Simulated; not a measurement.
## Data sheet: C (DFT)

C:
```yaml
crystal:
  lattice:
    - [0.00000, 1.77730, 1.77730]
    - [1.77730, 0.00000, 1.77730]
    - [1.77730, 1.77730, 0.00000]
  atoms:
    - { symbol: C, position: [0.75000, 0.75000, 0.75000] }
    - { symbol: C, position: [0.50000, 0.50000, 0.50000] }
```

Space group Fd-3m (No. 227), diamond; conventional cell a = b = c = 3.555 Å, α = β = γ = 90.00°.

Method: r²SCAN+D4 (plane waves, PAW). Geometry: relaxed at this level of theory. Other levels are named where they apply.

### Cell and energy

Volume per atom: 5.61 Å³
Density: 3.55 g/cm³

### Electronic structure

Band gap: 4.37 eV (indirect)
Valence-band maximum: at Γ
Conduction-band minimum: on the Γ–X line, 72 % of the way from Γ (6 equivalent valleys)
Smallest direct gap on the standard path: 5.91 eV

Measured values beside these (the calculation is for a static lattice, so differences also hold thermal and zero-point effects unless the basis says static lattice):

```tsv
quantity	measured	r²SCAN+D4	basis and source
gap (eV)	5.48	4.37	0 K or low temperature; as given in arXiv:1206.3780
a (Å)	3.553	3.555	static lattice; 0 K; static lattice: zero-point anharmonic expansion removed; as given in Daniel Mejia-Rodriguez, S. B. Trickey, Physical review. B. (2018), arXiv:1807.09216
```

The cell was relaxed with r²SCAN+D4 under the symmetry of its start.

Potentials: the later of the program's two PAW sets.
